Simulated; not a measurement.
According to plane-wave PAW PBE+D3(BJ), Ni in the fcc (Cu type) structure (Fm-3m) relaxes to a = 3.479 Å. Ni has 12 nearest neighbours from 2.46 Å (cuboctahedral).

Electronic character: metallic (no gap). The magnetic state found is ferromagnetic.

Measured, for comparison: a (Å) 3.508 [static lattice; 0 K; as given in Daniel Mejia-Rodriguez, S. B. Trickey, Physical review. B. (2018), arXiv:1807.09216] against 3.479. The calculation is for a static lattice.

Symmetry was held in the PBE+D3(BJ) relaxation. The final state is ferromagnetic, chosen from 3 collinear starts compared on coarse meshes (ties went to the first, and starts can fall back to one state), not a proven ground state. Textbook magnetic order: ferromagnetic. The pairwise dispersion correction was not fitted to metals.

Potentials: the earlier of the program's two PAW sets.
